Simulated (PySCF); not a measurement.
# SO2 (sulfur dioxide): G0W0@PBE/6-31G(d) (spherical functions)

Aim: quasiparticle levels of SO2 (sulfur dioxide). 

The calculation is run with PySCF 2.14.0.

3 further runs of the same task are left out: 3 set aside as unsound or not needed.

**1. Starting point**

SO2 has 3 atoms, charge 0, and is taken as a singlet. SMILES: `O=S=O`. The shape is that of a PBE0-D4/def2-TZVP optimisation.

Bond lengths: O1–S2 1.431 Å, S2–O3 1.431 Å. Angles: O1–S2–O3 118.9°.

**2. Quasiparticle energies at G0W0@PBE/6-31G(d) (spherical functions)**

input.py

```python
from pyscf import gto, dft, gw

mol = gto.Mole()
mol.atom = 'O -0.974420 0.645900 -0.459510; S 0.269520 0.357380 0.186790; O 0.704900 -1.003280 0.272720'
mol.charge = 0
mol.spin = 0
mol.verbose = 4
mol.max_memory = 1860
mol.basis = '6-31g*'
mol.build()

mf = dft.RKS(mol, xc='pbe')
mf.grids.level = 6
mf.conv_tol = 1e-10
mf.kernel()
if not mf.converged:
    mf = mf.newton().run(mf.mo_coeff, mf.mo_occ)

e_tot = mf.e_tot
print('Final energy', e_tot)

nocc = mol.nelec[0]
orbs = list(range(max(0, nocc - 2), min(mol.nao, nocc + 2)))
mygw = gw.GW(mf, freq_int='ac')
mygw.orbs = orbs
mygw.kernel()
print('orbital   mean field (eV)   quasiparticle (eV)')
for p in orbs:
    print('%4d %12.4f %12.4f' % (p + 1, mf.mo_energy[p] * 27.211386, mygw.mo_energy[p] * 27.211386))
```

Launch:

```sh
OMP_NUM_THREADS=1 python input.py
```

Q: Predict the results. Wanted: ground-state or mean-field energy; dipole moment; HOMO energy; LUMO energy; HOMO–LUMO gap; quasiparticle HOMO; quasiparticle LUMO.

**Answer.** As computed:

Level: G0W0@PBE/6-31G* (spherical functions), 7 core orbitals frozen.

| quantity | value |
| --- | --- |
| ground-state or mean-field energy | -548.25985 Eh |
| dipole moment (PBE Kohn–Sham density) | 1.50 D |
| HOMO energy (PBE Kohn–Sham orbitals) | -7.58 eV |
| LUMO energy (PBE Kohn–Sham orbitals) | -3.97 eV |
| HOMO–LUMO gap (PBE Kohn–Sham orbitals) | 3.60 eV |
| quasiparticle HOMO | -10.90 eV |
| quasiparticle LUMO | 0.54 eV |

**Reading.** The measured dipole moment is 1.63 D (NIST CCCBDB); the computed value is 0.13 D (8 %) too low.

**Sources of the measured values.**

From NIST CCCBDB, for the gas: dipole moment 1.63 D.

Run time: the PySCF run behind this (3 atoms in its input) took 9 s (wall time) on one thread of Intel Xeon at 2.7 GHz. The host was shared with other jobs.
